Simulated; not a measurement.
C$_{2}$H$_{5}$FO, singlet: at the start structure of a reaction step.

in.yaml

```yaml
crystal:
  periodic: [false, false, false]
  atoms:
    - {symbol: H, position_ang: [-0.420651, 1.027287, 0.504316]}
    - {symbol: C, position_ang: [0.573726, 0.583932, 0.517032]}
    - {symbol: C, position_ang: [0.617592, -0.691589, -0.242976]}
    - {symbol: H, position_ang: [1.597207, -1.205765, -0.276374]}
    - {symbol: O, position_ang: [-0.321433, -1.194704, -0.814295]}
    - {symbol: H, position_ang: [-1.754283, -0.381171, -0.729812]}
    - {symbol: F, position_ang: [-2.494817, 0.192573, -0.593536]}
    - {symbol: H, position_ang: [1.307073, 1.275482, 0.089644]}
    - {symbol: H, position_ang: [0.895486, 0.393857, 1.546101]}
basis:
  gaussian: {orbitals: STO-3G}
hamiltonian: {xc: pbe, dispersion: d4}
```

Run by:

```bash
dft run in.yaml --threads 4 --pin off --events-out ev --progress --plain --max-ram 9574MiB
```

Output of the program:

```
Functional definition: PBE
  name "PBE"
  cite "Perdew, Burke & Ernzerhof, Phys. Rev. Lett. 77, 3865 (1996) doi:10.1103/PhysRevLett.77.3865"
  parent pbe
  parameter kappa = 0.804
  parameter beta = 0.06672455060314922
  exchange = pbe_x(kappa = kappa, mu = beta*pi^2/3)
  correlation = pbe_c(beta = beta)
350 factors; integrals over basis functions are off by at most 3.8e-5 eV
mean field evaluation 1: about -6814.6426 eV, gradient 1.9e1 eV
mean field evaluation 2: about -6750.6517 eV, gradient 8.0e1 eV
mean field evaluation 4: about -6815.4825 eV, gradient 8.3e0 eV
mean field evaluation 8: about -6815.7490 eV, gradient 1.8e-1 eV
mean field evaluation 16: about -6815.6572 eV, gradient 2.9e-5 eV
mean field -6815.65720722 eV, -250.4707825471 hartree, gradient 2.9e-5 eV, S^2 0.000000; 2 other end points of the search recorded, 0 dependent functions left out
reference -6815.65722661 eV, -250.4707832596 hartree; 17, 17 occupied and 8, 8 virtual orbitals, 350 factors
Total energy: -6815.76239514 eV, -250.4746481319 hartree
```

The lines “mean field evaluation” count trial sets of orbitals through the whole run, from several starts and some on an approximate energy, so they need not fall steadily or lie above the final value.

The run took about 0.45 s on 4 CPU threads of a Oxide Virtual Turin-like (shared host).
